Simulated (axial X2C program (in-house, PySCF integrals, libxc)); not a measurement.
# SC: bond curves with and without spin–orbit coupling

What are the state, bond length, wavenumber and bond energy of SC, and what does spin–orbit coupling change?

Computed with an in-house X2C program for linear molecules on PySCF integrals. Level: all-electron X2C, S dyall-av3z, C dyall-v3z.

All values are calculated.

### Step 1. The job

task.json reads:

```json
{"zs": [16, 6], "q": 0, "bas": ["dyall-av3z", "dyall-v3z"], "levels": ["PBE0", "HF", "BHandHLYP"], "cc": true, "r0": 1.61, "thr": -2.0, "nmax": 90, "npts": 10, "nst": 2, "ntry": 6}
```

Keys: zs atomic numbers; q charge; bas basis sets; levels methods (HF also brings MP2); cc coupled cluster on or off; r0 starting distance in Å; thr threshold in hartree for freezing inner shells (an s shell follows its p shell); nmax most natural virtual spinors; npts points asked for on the curve; nst determinants followed; ntry starts of the search.

Command:

```sh
python so2c.py task.json out
```

Spin-free means the one-electron spin-free X2C Hamiltonian; two-component (2c) means X2C with spin–orbit coupling and atomic mean-field two-electron Coulomb and Gaunt terms. Basis: S dyall-av3z contracted to [9s8p3d2f], C dyall-v3z contracted to [7s6p2d1f]; Gaussian nuclei, density fitting. Masses: S 31.972 u, C 12.000 u.

Notation: σ, π±, δ± give the projection m of an orbital's angular momentum (0, ±1, ±2), α and β its spin, Λ and M_S the sums; ω is the projection of a spinor's total angular momentum and Ω the sum. Logs are in hartree.

The runs that follow: PBE0, spin-free; HF, spin-free; BHandHLYP, spin-free; MP2 and beyond, spin-free; PBE0, 2c; HF, 2c; BHandHLYP, 2c; Correlated methods, 2c.

Before running it: what results should come out? Wanted: for each run, Hamiltonian; Re; ωe; De; μ.

The runs gave:

Lowest determinant that the search found at its distance, spin-free: M_S = 0, Λ = 0 (closed shell).

Lowest determinant that the search found at its distance, 2c: Ω = 0 (closed shell).

| Hamiltonian | level | Re (Å) | ωe (cm⁻¹) | De (eV) | μ (D) |
| --- | --- | --- | --- | --- | --- |
| spin-free | PBE0 | 1.533 | 1326 | 7.21 | -1.92 |
| spin-free | HF | 1.514 | 1420 | 4.14 | -1.72 |
| spin-free | MP2 | 1.542 | 1298 | 7.43 | n/a |
| spin-free | CCSD | 1.537 | 1325 | 6.73 | n/a |
| spin-free | CCSD(T) | 1.548 | 1272 | 7.12 | n/a |
| spin-free | BHandHLYP | 1.519 | 1373 | 6.52 | -1.90 |
| 2c | PBE0 | 1.533 | 1326 | 7.21 | -1.92 |
| 2c | HF | 1.514 | 1419 | 4.13 | -1.72 |
| 2c | MP2 | 1.542 | 1298 | 7.40 | n/a |
| 2c | CCSD | 1.537 | 1325 | 6.71 | n/a |
| 2c | CCSD(T) | 1.548 | 1271 | 7.09 | n/a |
| 2c | BHandHLYP | 1.520 | 1373 | 6.52 | -1.90 |

Dipoles are positive if C is the positive end.

Measured (Huber and Herzberg, Constants of Diatomic Molecules, 1979): Re = 1.534941 Å, ωe = 1285.08 cm⁻¹.

Differences from the measured constants (2c results):

| level | Re (mÅ) | ωe (%) |
| --- | --- | --- |
| PBE0 | -2 | +3.2 |
| HF | -21 | +10.4 |
| MP2 | +7 | +1.0 |
| CCSD | +2 | +3.1 |
| CCSD(T) | +13 | -1.1 |
| BHandHLYP | -15 | +6.8 |

In words: Judged by the measured constants: best bond length PBE0 and CCSD (2 mÅ off), worst HF (-21 mÅ); best wavenumber MP2 (+1.0 %), worst HF (+10.4 %). Hartree–Fock makes the bond too short and too stiff against this reference, as it mostly does. At CCSD(T), going from spin-free to two-component changes Re by 0 mÅ, ωe by -0.1 %, which is small (part of it comes from the scalar share of the two-electron terms). De moves by -0.02 eV; both De rest on single-determinant atoms, which can miss part of an open shell's spin–orbit lowering.

De refers to S + C, each in the lowest determinant found, which need not be this curve's own limit. The state is a single determinant with fixed occupations, the lowest that a limited PBE0 search found. The closed shell is kept restricted; where the fragments are open shells, the energy then runs too high at long range. Dissociation energies refer to the lowest single-determinant-based atoms at the same level and basis. Coupled cluster ran in a truncated set of natural virtual spinors; the MP2 energy of the rest was added. T1 at Re is 0.025 (Lee–Taylor), above the customary mark of 0.02.

**Sources of the measured values.**

From Huber and Herzberg, Constants of Diatomic Molecules, 1979, for the gas: bond length Re 1.53494 Å; harmonic wavenumber ωe 1285.08 cm⁻¹.

Run times: 11 timed runs behind this (inputs of 2 atoms) took 0.51 to 19 s of wall time each (median 1.3 s), on one thread (processor not recorded).
